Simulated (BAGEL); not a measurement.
**C4H5N ((Z)-2-Butenenitrile) at HF/6-31G(d) (density fitting with cc-pvqz-jkfit, spherical functions)**

What is the vertical singlet–triplet gap of C4H5N ((Z)-2-Butenenitrile) at HF/6-31G* (density fitting with cc-pvqz-jkfit, spherical functions)? 

The results are computed with BAGEL 1.2.2.

**Measured values to compare with.**

From NIST CCCBDB, for the gas: dipole moment 4.08 D.

How close the calculation comes is told below.

## 1. The structure to begin with

The species is C4H5N (10 atoms), meant as a singlet with charge 0. SMILES: `C/C=C\C#N`. The shape is that of a PBE0-D4/def2-TZVP optimisation.

Bond lengths: C1–C2 1.482 Å, C2–C3 1.335 Å, C3–C4 1.422 Å, C4–N5 1.153 Å, C1–H6 1.090 Å, C1–H7 1.094 Å, C1–H8 1.094 Å, C2–H9 1.087 Å, C3–H10 1.084 Å. Some angles: C1–C2–C3 125.9°, C2–C3–C4 122.8°, C3–C4–N5 179.4°, C1–C2–H9 117.0°, C3–C2–H9 117.1°, C2–C1–H6 112.1°, C2–C1–H7 110.3°, C2–C1–H8 110.3°, C2–C3–H10 121.1°, C4–C3–H10 116.1°.

## 2. The energy at HF/6-31G(d) (density fitting with cc-pvqz-jkfit, spherical functions)

calc.json reads:

```json
{ "bagel": [

{
  "title": "molecule",
  "basis": "6-31gs.json",
  "df_basis": "cc-pvqz-jkfit",
  "angstrom": true,
  "geometry": [
    { "atom": "C", "xyz": [      -0.874350,      -0.903410,       0.329390 ] },
    { "atom": "C", "xyz": [       0.499540,      -0.370780,       0.490720 ] },
    { "atom": "C", "xyz": [       1.000340,       0.703190,      -0.123930 ] },
    { "atom": "C", "xyz": [       0.245920,       1.488860,      -1.037750 ] },
    { "atom": "N", "xyz": [      -0.355550,       2.133460,      -1.780250 ] },
    { "atom": "H", "xyz": [      -1.464900,      -0.309790,      -0.368830 ] },
    { "atom": "H", "xyz": [      -0.841030,      -1.937140,      -0.028320 ] },
    { "atom": "H", "xyz": [      -1.388710,      -0.925420,       1.295110 ] },
    { "atom": "H", "xyz": [       1.158350,      -0.903380,       1.171210 ] },
    { "atom": "H", "xyz": [       2.020400,       1.024390,       0.052650 ] }
  ]
},

{ "title": "hf" },

{ "title": "print", "file": "orbitals.molden", "orbitals": true }

]}
```

The basis set 6-31G* is read from a file made from the Basis Set Exchange's data (not shown).

Started as:

```bash
$ BAGEL_NUM_THREADS=1 BAGEL calc.json > calc.out
```

Log:

```text
* using 1 threads per process

  ===============================================================
  ===============================================================

  *** Geometry ***

  { "atom" : "C", "xyz" : [     -1.652282,     -1.707197,      0.622457 ] },
  { "atom" : "C", "xyz" : [      0.943994,     -0.700673,      0.927326 ] },
  { "atom" : "C", "xyz" : [      1.890369,      1.328837,     -0.234194 ] },
  { "atom" : "C", "xyz" : [      0.464721,      2.813538,     -1.961063 ] },
  { "atom" : "N", "xyz" : [     -0.671892,      4.031655,     -3.364185 ] },
  { "atom" : "H", "xyz" : [     -2.768260,     -0.585418,     -0.696988 ] },
  { "atom" : "H", "xyz" : [     -1.589316,     -3.660664,     -0.053517 ] },
  { "atom" : "H", "xyz" : [     -2.624282,     -1.748790,      2.447403 ] },
  { "atom" : "H", "xyz" : [      2.188964,     -1.707141,      2.213266 ] },
  { "atom" : "H", "xyz" : [      3.818003,      1.935817,      0.099494 ] },

  Number of auxiliary basis functions:      785

  Since a DF basis is specified, we compute 2- and 3-index integrals:
    o Being stored without compression. Storage requirement is 0.040 GB

  Number of basis functions:       80
  Number of electrons      :       36

    * METHOD: MOLECULE                             0.67

  *** RHF ***

  === Nuclear Repulsion ===
   142.5405303789

      * DIIS with orbital gradients will be used.

  === RHF iteration (6-31gs.json) ===
      0       -208.59499162          0.01990309           0.12
      1       -208.70691442          0.01609423           0.12
      2       -208.80298388          0.00275108           0.12
      3       -208.80689048          0.00077913           0.12
      4       -208.80722628          0.00015750           0.12
      5       -208.80724499          0.00006415           0.12
      6       -208.80724740          0.00002863           0.12
      7       -208.80724800          0.00000574           0.12
      8       -208.80724803          0.00000273           0.12
      9       -208.80724804          0.00000153           0.12
     10       -208.80724804          0.00000075           0.12
     11       -208.80724804          0.00000030           0.12
     12       -208.80724804          0.00000013           0.12
     13       -208.80724804          0.00000008           0.12
     14       -208.80724804          0.00000003           0.12
     15       -208.80724804          0.00000001           0.12
     16       -208.80724804          0.00000001           0.12
    * SCF iteration converged.

    * Permanent dipole moment:
           (   -0.565694,     1.219897,    -1.167981) a.u.

    * METHOD: HF                                   2.29

    * METHOD: PRINT                                0.01

  ===============================================================
```

It took 3.3 s on 1 thread of Arm Neoverse V2, shared host; peak memory 0.15 GiB.

## 3. The triplet at the same level

input.json reads:

```json
{ "bagel" : [

{
  "title" : "molecule",
  "basis" : "6-31gs.json",
  "df_basis" : "cc-pvqz-jkfit",
  "angstrom" : true,
  "geometry" : [
    { "atom" : "C", "xyz" : [      -0.874350,      -0.903410,       0.329390 ] },
    { "atom" : "C", "xyz" : [       0.499540,      -0.370780,       0.490720 ] },
    { "atom" : "C", "xyz" : [       1.000340,       0.703190,      -0.123930 ] },
    { "atom" : "C", "xyz" : [       0.245920,       1.488860,      -1.037750 ] },
    { "atom" : "N", "xyz" : [      -0.355550,       2.133460,      -1.780250 ] },
    { "atom" : "H", "xyz" : [      -1.464900,      -0.309790,      -0.368830 ] },
    { "atom" : "H", "xyz" : [      -0.841030,      -1.937140,      -0.028320 ] },
    { "atom" : "H", "xyz" : [      -1.388710,      -0.925420,       1.295110 ] },
    { "atom" : "H", "xyz" : [       1.158350,      -0.903380,       1.171210 ] },
    { "atom" : "H", "xyz" : [       2.020400,       1.024390,       0.052650 ] }
  ]
},

{ "title" : "uhf", "nopen" : 2 },

{ "title" : "print", "file" : "orbitals.molden", "orbitals" : true }

]}
```

The basis set 6-31G* is read from a file made from the Basis Set Exchange's data (not shown).

Started as:

```bash
$ BAGEL_NUM_THREADS=1 BAGEL input.json > input.out
```

Log:

```text
* using 1 threads per process

  ===============================================================
  ===============================================================

  *** Geometry ***

  { "atom" : "C", "xyz" : [     -1.652282,     -1.707197,      0.622457 ] },
  { "atom" : "C", "xyz" : [      0.943994,     -0.700673,      0.927326 ] },
  { "atom" : "C", "xyz" : [      1.890369,      1.328837,     -0.234194 ] },
  { "atom" : "C", "xyz" : [      0.464721,      2.813538,     -1.961063 ] },
  { "atom" : "N", "xyz" : [     -0.671892,      4.031655,     -3.364185 ] },
  { "atom" : "H", "xyz" : [     -2.768260,     -0.585418,     -0.696988 ] },
  { "atom" : "H", "xyz" : [     -1.589316,     -3.660664,     -0.053517 ] },
  { "atom" : "H", "xyz" : [     -2.624282,     -1.748790,      2.447403 ] },
  { "atom" : "H", "xyz" : [      2.188964,     -1.707141,      2.213266 ] },
  { "atom" : "H", "xyz" : [      3.818003,      1.935817,      0.099494 ] },

  Number of auxiliary basis functions:      785

  Since a DF basis is specified, we compute 2- and 3-index integrals:
    o Being stored without compression. Storage requirement is 0.040 GB

  Number of basis functions:       80
  Number of electrons      :       36

    * METHOD: MOLECULE                             0.66

  *** Open-shell HF ***

  === Nuclear Repulsion ===
   142.5405303789

      * DIIS with orbital gradients will be used.

  === UHF iteration (6-31gs.json) ===
      0       -208.42831895          0.03979068           0.24
      1       -208.55712282          0.03414289           0.24
      2       -208.59122095          0.02984162           0.24
      3       -208.68993733          0.00242930           0.24
      4       -208.69455768          0.00108278           0.23
      5       -208.69618568          0.00044286           0.23
      6       -208.69717852          0.00020624           0.24
      7       -208.69752492          0.00014139           0.24
      8       -208.69774095          0.00011902           0.24
      9       -208.69796751          0.00009144           0.24
     10       -208.69822040          0.00004919           0.24
     11       -208.69828611          0.00002309           0.24
     12       -208.69831735          0.00001157           0.25
     13       -208.69833629          0.00000808           0.25
     14       -208.69834914          0.00000551           0.25
     15       -208.69835872          0.00000272           0.24
     16       -208.69836042          0.00000142           0.24
     17       -208.69836056          0.00000070           0.22
     18       -208.69836055          0.00000040           0.23
     19       -208.69836055          0.00000028           0.23
     20       -208.69836056          0.00000015           0.23
     21       -208.69836056          0.00000005           0.24
     22       -208.69836056          0.00000003           0.24
     23       -208.69836056          0.00000002           0.24
     24       -208.69836056          0.00000001           0.24
    * SCF iteration converged.

    * S^2 (UHF) is 2.1552

    * Permanent dipole moment:
           (   -0.681010,     0.935712,    -0.998240) a.u.

    * METHOD: UHF                                  6.19

    * METHOD: PRINT                                0.01

  ===============================================================
```

Wall time 7.2 s (1 thread of Arm Neoverse V2, shared host); peak memory 0.15 GiB.

## 4. Results

At HF/6-31G* (density fitting with cc-pvqz-jkfit, spherical functions):

```
                                        quantity          value
                           singlet: total energy  -208.80725 Eh
                          singlet: dipole moment         4.53 D
                            singlet: HOMO energy      -10.22 eV
                            singlet: LUMO energy        2.94 eV
                          singlet: HOMO–LUMO gap       13.16 eV
                           triplet: total energy  -208.69836 Eh
                          triplet: dipole moment         3.88 D
                                   triplet: ⟨S²⟩          2.155
vertical energy of the triplet above the singlet       2.963 eV
```

What this shows: At this shape the triplet lies 2.96 eV (68 kcal/mol) above the singlet. At HF/6-31G*: The measured dipole moment is 4.08 D (NIST CCCBDB); the computed value is 0.45 D (11 %) too high. ⟨S²⟩ (triplet) is 2.16 where a pure triplet has 2.00: the reference is spin-contaminated.
